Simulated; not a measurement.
According to DFT-r²SCAN with PAW potentials, SnO2 in the rutile structure (P4_2/mnm) relaxes to a = 4.759 Å, c = 3.200 Å. Sn has 6 nearest neighbours from 2.06 Å (octahedral); O has 3 nearest neighbours from 2.06 Å (trigonal planar). Against the elements it lies at -1.84 eV/atom, with no fitted shifts.

The Kohn–Sham gap is 1.79 eV (direct). The valence maximum lies at Γ and the conduction minimum at Γ. The screened hybrid HSE06 puts the gap at 2.85 eV. Gap from r²SCAN with spin–orbit coupling: 1.80 eV. The electron mass is 0.19, 0.23, 0.23 mₑ (principal values). The hole mass is 1.3, 1.3, 1.7 mₑ (principal values).

The bulk modulus is 200 GPa. The elastic constants imply a Debye temperature near 546 K. Perturbation theory gives ε∞ = 4.36 (xx), 4.01 (yy), 4.00 (zz). Letting the ions move raises it to ε0 = 9.66 (xx), 11.9 (yy), 12.0 (zz). Born charges are Sn +4.27 to +4.28, O -2.14 e. Without the LO–TO term the highest mode at Γ lies at 763 cm⁻¹. Bader charges are Sn +2.62, O -1.31 e.

Measured, for comparison: a (Å) 4.737 [room temperature; as given in Zenji Hiroi, Progress in Solid State Chemistry (2015), arXiv:1503.02262] against 4.759; c (Å) 3.186 [room temperature; as given in Zenji Hiroi, Progress in Solid State Chemistry (2015), arXiv:1503.02262] against 3.200; ε∞ 4.06 [temperature not stated; as given in Jiangang He, Cesare Franchini, Journal of Physics Condensed Matter (2017), arXiv:1706.08159] against 4.12. The calculation is for a static lattice.

The cell was relaxed with r²SCAN under the symmetry of its start. Point labels and valley counts follow the cell and symmetry of the run, lower than the named group. The references are the lowest solids computed at this level, not always the standard phases (solids in place of the gases). Spin–orbit coupling is left out wherever it is not named.

Potentials: the earlier of the program's two PAW sets. The files were generated under PBE; for other functionals the program regenerates the frozen cores, and for LDA and PBEsol the local potential too.
